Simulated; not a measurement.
# B₂H₄ (SMILES BB): functionals against CCSD(T) at one geometry

The atoms stand at a structure displaced at random from a GFN2-xTB minimum. How far do the functionals agree with CCSD(T) there?

Computed with an electronic-structure code, Gaussian basis. Level: single points in def2-TZVPP.

Cores are frozen in the correlated methods.

**1. The system as given**

6 atoms, charge 0, spin multiplicity 1.

Atoms are counted from 1 here; the program's logs count them from 0.

Bond lengths: B1–B2 1.747 Å, B1–H3 1.083 Å, B1–H4 1.293 Å, B2–H5 1.041 Å, B2–H6 1.177 Å. Angles: B2–B1–H3 113.7°, B2–B1–H4 135.6°, H3–B1–H4 104.8°, B1–B2–H5 109.4°, B1–B2–H6 132.8°, H5–B2–H6 116.2°.

As a file:

```
atom    x (Å)    y (Å)    z (Å)
  B1  -0.3697  -0.8022  -0.1888
  B2   0.1946   0.8207   0.1249
  H3  -1.2343  -1.0837   0.3989
  H4   0.1804  -1.9226  -0.5263
  H5  -0.2305   1.4737  -0.5659
  H6   1.0853   1.2487   0.7649
```

**2. CCSD(T)/def2-TZVPP**

run/in.yaml reads:

```yaml
crystal:
  periodic: [false, false, false]
  atoms:
    - {symbol: B, position_ang: [-0.369700, -0.802200, -0.188800]}
    - {symbol: B, position_ang: [0.194600, 0.820700, 0.124900]}
    - {symbol: H, position_ang: [-1.234300, -1.083700, 0.398900]}
    - {symbol: H, position_ang: [0.180400, -1.922600, -0.526300]}
    - {symbol: H, position_ang: [-0.230500, 1.473700, -0.565900]}
    - {symbol: H, position_ang: [1.085300, 1.248700, 0.764900]}
basis:
  gaussian: {orbitals: def2-TZVPP}
correlation: {method: ccsd_t}
output: {forces: true}
```

No record of the launch command was kept for these runs.

Log, shortened:

```text
Functional definition: HF
  name "HF"
  cite "Fock, Z. Phys. 61, 126 (1930) doi:10.1007/BF01340294"
  parent pbe
[...]
675 factors; integrals over basis functions are off by at most 9.9e-4 eV
[...]
mean field -1404.29995088 eV, -51.6070713260 hartree, gradient 2.4e-6 eV, S^2 0.000000; 0 other end points of the search recorded, 0 dependent functions left out
2 core orbitals not correlated: weight in the atoms' cores, before any rotation towards them, 1.000 or more for the frozen orbitals, at most 0.000 for the correlated occupied ones
reference -1404.29995088 eV, -51.6070713260 hartree; 5, 5 occupied and 111, 111 virtual orbitals, 675 factors
second order -5.55933954 eV of doubles, -0.00000000 eV of singles
cycle   1  -6.27081641 eV  change   -7.1e-1 eV  update   5.8e-2
[...]
cycle  11  -6.52291750 eV  change   -2.3e-6 eV  update   2.8e-6
perturbative correction -0.17413829 eV, -0.0063994640 hartree
[...]
Total energy: -1410.99700666 eV, -51.8531835866 hartree
Atom 0 at    -0.369700    -0.802200    -0.188800 Å, force     4.390710    -0.126903     0.265861 eV/Å
Atom 1 at     0.194600     0.820700     0.124900 Å, force     1.889875    -4.840681     1.130820 eV/Å
Atom 2 at    -1.234300    -1.083700     0.398900 Å, force    -3.461303    -0.663781     1.594819 eV/Å
Atom 3 at     0.180400    -1.922600    -0.526300 Å, force    -0.462451     1.873644    -0.418345 eV/Å
Atom 4 at    -0.230500     1.473700    -0.565900 Å, force    -2.375626     3.913256    -3.300905 eV/Å
Atom 5 at     1.085300     1.248700     0.764900 Å, force     0.018795    -0.155535     0.727750 eV/Å
Dipole moment:    -0.089551     0.066411    -0.019265 e Å
```

Run time: 7 s. Hardware: 4 threads, shared host; peak memory 0.86 GiB.

**3. PBE0-D4/def2-TZVPP**

run/in.yaml, as its differences from that of step 2:

```diff
@@ -11,3 +11,3 @@
   gaussian: {orbitals: def2-TZVPP}
-correlation: {method: ccsd_t}
-output: {forces: true}
+hamiltonian: {xc: pbe0, dispersion: d4}
+output: {forces: true, orbitals: {seedname: orbitals}}
```

The log in run was not kept; the run's report gives a total energy of -1412.786425 eV.

Wall time 0.55 s (4 threads, shared host); peak memory 0.14 GiB.

**4. wB97M-V/def2-TZVPP**

run/in.yaml, as its differences from that of step 3:

```diff
@@ -11,3 +11,3 @@
   gaussian: {orbitals: def2-TZVPP}
-hamiltonian: {xc: pbe0, dispersion: d4}
-output: {forces: true, orbitals: {seedname: orbitals}}
+hamiltonian: {xc: {name: wB97M-V}}
+output: {forces: true}
```

Log, shortened:

```text
Functional definition: wB97M-V
  name "wB97M-V"
  cite "Mardirossian & Head-Gordon, J. Chem. Phys. 144, 214110 (2016) doi:10.1063/1.4952647"
  cite "Becke, J. Chem. Phys. 107, 8554 (1997) doi:10.1063/1.475007"
  cite "Vydrov & Van Voorhis, J. Chem. Phys. 133, 244103 (2010) doi:10.1063/1.3521275"
  # Of w^i u^j: cxij and so on, Table III.
[...]
  gx(w, u) = 1 - cx + cx01*u + cx10*w
  gss(w, u) = css00 + css04*u^4 + css10*w + css20*w^2 + css43*w^4*u^3
  gos(w, u) = cos00 + cos10*w + (cos20 + cos21*u)*w^2 + (cos60 + cos61*u)*w^6
[...]
      + integral(e_c_pw_mod_opposite_spin*gos(b97_w_opposite, b97_u_opposite)) + vv10(b, c)
574 factors; their error is unknown
176 factors; integrals over basis functions are off by at most 1.5e-5 eV
[...]
mean field -1413.85070803 eV, -51.9580551776 hartree, gradient 7.5e-5 eV, S^2 0.000000; 0 other end points of the search recorded, 0 dependent functions left out
[...]
reference -1413.85075953 eV, -51.9580570704 hartree; 7, 7 occupied and 111, 111 virtual orbitals, 574 factors
Total energy: -1413.85075953 eV, -51.9580570704 hartree
Atom 0 at    -0.369700    -0.802200    -0.188800 Å, force     4.397913     0.075314     0.276180 eV/Å
Atom 1 at     0.194600     0.820700     0.124900 Å, force     1.783156    -4.972103     1.118685 eV/Å
Atom 2 at    -1.234300    -1.083700     0.398900 Å, force    -3.291951    -0.627978     1.530275 eV/Å
Atom 3 at     0.180400    -1.922600    -0.526300 Å, force    -0.531690     1.946598    -0.365267 eV/Å
Atom 4 at    -0.230500     1.473700    -0.565900 Å, force    -2.287737     3.760117    -3.205445 eV/Å
Atom 5 at     1.085300     1.248700     0.764900 Å, force    -0.069690    -0.181947     0.645574 eV/Å
Dipole moment:    -0.095110     0.067195    -0.020087 e Å
```

Run time: 1.6 s. Hardware: 4 threads, shared host; peak memory 0.19 GiB.

**5. r2SCAN-D4/def2-TZVPP**

run/in.yaml, as its differences from that of step 4:

```diff
@@ -11,3 +11,3 @@
   gaussian: {orbitals: def2-TZVPP}
-hamiltonian: {xc: {name: wB97M-V}}
+hamiltonian: {xc: r2scan, dispersion: d4}
 output: {forces: true}
```

The log in run was not kept; the run's report gives a total energy of -1413.832660 eV.

Run time: 0.96 s. Hardware: 4 threads, shared host; peak memory 0.15 GiB.

**6. PBE-D4/def2-TZVPP**

run/in.yaml, as its differences from that of step 5:

```diff
@@ -11,3 +11,3 @@
   gaussian: {orbitals: def2-TZVPP}
-hamiltonian: {xc: r2scan, dispersion: d4}
+hamiltonian: {xc: pbe, dispersion: d4}
 output: {forces: true}
```

The log in run was not kept; the run's report gives a total energy of -1412.233412 eV.

Wall time 0.5 s (4 threads, shared host); peak memory 0.13 GiB.

**7. SPW92/def2-TZVPP**

run/in.yaml, as its differences from that of step 6:

```diff
@@ -11,3 +11,3 @@
   gaussian: {orbitals: def2-TZVPP}
-hamiltonian: {xc: pbe, dispersion: d4}
+hamiltonian: {xc: lda}
 output: {forces: true}
```

The log in run was not kept; the run's report gives a total energy of -1397.784555 eV.

Wall time 0.45 s (4 threads, shared host); peak memory 0.12 GiB.

**8. CAM-B3LYP-D4/def2-TZVPP**

run/in.yaml, as its differences from that of step 7:

```diff
@@ -11,3 +11,3 @@
   gaussian: {orbitals: def2-TZVPP}
-hamiltonian: {xc: lda}
+hamiltonian: {xc: {name: CAM-B3LYP}, dispersion: d4}
 output: {forces: true}
```

The log in run was not kept; the run's report gives a total energy of -1414.018978 eV.

It took 0.66 s on 4 threads, shared host; peak memory 0.15 GiB.

**9. Comparison**

| method | RMS force component (eV/Å) | RMS error against CCSD(T) (eV/Å) | angle to CCSD(T) forces (°) | dipole (D) |
| --- | --- | --- | --- | --- |
| CCSD(T) | 2.344 | reference | reference | 0.54 |
| PBE0-D4 | 2.404 | 0.146 | 3.2 | 0.54 |
| wB97M-V | 2.315 | 0.098 | 2.3 | 0.57 |
| r2SCAN-D4 | 2.402 | 0.177 | 4.0 | 0.55 |
| PBE-D4 | 2.448 | 0.259 | 5.7 | 0.51 |
| SPW92 | 2.542 | 0.424 | 8.8 | 0.48 |
| CAM-B3LYP-D4 | 2.332 | 0.108 | 2.6 | 0.55 |

Energy less the free neutral atoms in their ground states at the same level (atoms from separate runs):

```
      method                    rung  energy less atoms (kJ/mol)  from CCSD(T) (kJ/mol)
       SPW92                     LDA                     -1965.7                 -237.8
      PBE-D4                     GGA                     -1785.3                  -57.4
   r2SCAN-D4                meta-GGA                     -1796.3                  -68.4
     PBE0-D4                  hybrid                     -1780.7                  -52.8
CAM-B3LYP-D4  range-separated hybrid                     -1805.4                  -77.5
     wB97M-V  range-separated hybrid                     -1791.5                  -63.6
Hartree-Fock            wavefunction                     -1426.1                 +301.8
         MP2            wavefunction                     -1734.0                   -6.1
        CCSD            wavefunction                     -1718.0                   +9.9
     CCSD(T)            wavefunction                     -1727.9                      0
```

Cost and force error (times from a shared host):

```csv
method,time,RMS force error (eV/Å)
CCSD(T),7 s,0
PBE0-D4,0.55 s,0.146
wB97M-V,1.6 s,0.098
r2SCAN-D4,0.96 s,0.177
PBE-D4,0.5 s,0.259
SPW92,0.45 s,0.424
CAM-B3LYP-D4,0.66 s,0.108
```

**10. Results**

```
                                  quantity                                                                                              value
energy less free atoms, CCSD(T)/def2-TZVPP                                                                                     -1727.9 kJ/mol
                       RMS force component                                                               2.315 to 2.542 eV/Å over the methods
                           RMS force error  PBE0-D4 0.146, wB97M-V 0.098, r2SCAN-D4 0.177, PBE-D4 0.259, SPW92 0.424, CAM-B3LYP-D4 0.108 eV/Å
                    HOMO and LUMO, PBE0-D4                                                                                 -8.38 and -2.23 eV
                             T1 diagnostic                                                                                              0.011
```

**Reading.** Against CCSD(T) the functionals' energies less atoms differ by -237.8 to -52.8 kJ/mol, PBE-D4 by -57.4 kJ/mol. CCSD(T) in triple zeta still lacks some correlation energy of the bonds, so part of these gaps is its own basis error and they don't rank the functionals. The forces of wB97M-V come nearest to CCSD(T), those of SPW92 are farthest. Frozen-core CCSD(T) forces in triple zeta carry basis errors of their own, and this is one geometry, so small gaps rank nothing.
